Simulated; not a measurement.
In PBE in a plane-wave PAW code, AlCo in the CsCl type structure (Pm-3m) relaxes to a = 2.852 Å. Against the elements it lies at -0.59 eV/atom, with no fitted shifts.

Electronic character: metallic (no gap). The magnetic state found is non-magnetic (starting moments vanished).

An equation-of-state fit gives a bulk modulus of 179 GPa.

Measured, for comparison: a (Å) 2.861 [room temperature; as given in arXiv:1910.09660] against 2.852; B₀ (GPa) 162 [room temperature; as given in arXiv:1910.09660] against 179; ΔH_f (eV/atom) -0.54 [room temperature; 298 K; as given in Amanda Wang, Ryan Kingsbury, Matthew McDermott et al., Scientific Reports (2021), doi:10.1038/s41598-021-94550-5] against -0.59. The calculation is for a static lattice.

Symmetry was held in the PBE relaxation. The workflow began spin-polarised and lost its moments. The cell computed holds one magnetic atom, so no antiferromagnetic order was within reach. The references are the lowest solids computed at this level, not always the standard phases.

Potentials: the earlier of the program's two PAW sets.
